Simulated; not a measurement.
According to plane-wave PAW r²SCAN, Au in the fcc (Cu type) structure (Fm-3m) relaxes to a = 4.124 Å. Au has 12 nearest neighbours from 2.92 Å (cuboctahedral).

Electronic character: metallic (no gap). Gap from r²SCAN with spin–orbit coupling: none (metallic).

The bulk modulus is 153 GPa. The relaxed-ion elastic constants in GPa are C11 = 168, C12 = 147, C44 = 25.1. The elastic constants imply a Debye temperature near 127 K.

Measured, for comparison: a (Å) 4.062 [static lattice; 0 K; as given in Daniel Mejia-Rodriguez, S. B. Trickey, Physical review. B. (2018), arXiv:1807.09216] against 4.124; B₀ (GPa) 182 [static lattice; 0 K; as given in Daniel Mejia-Rodriguez, S. B. Trickey, Physical review. B. (2018), arXiv:1807.09216] against 153; C11 (GPa) 202 [0 K or low temperature; 0 K; as given in Cristiano Malica, Andrea Dal Corso, Journal of Physics Condensed Matter (2021), arXiv:2109.00459] against 168. The calculation is for a static lattice.

Symmetry was held in the r²SCAN relaxation. As this level gives no gap, shear constants depend on the k-mesh and smearing (Fermi–Dirac, 0.1 eV here). Scalar-relativistic: spin–orbit coupling is off unless named, which matters more the heavier the elements.

Potentials: the earlier of the program's two PAW sets. The files were generated under PBE; for other functionals the program regenerates the frozen cores, and for LDA and PBEsol the local potential too.
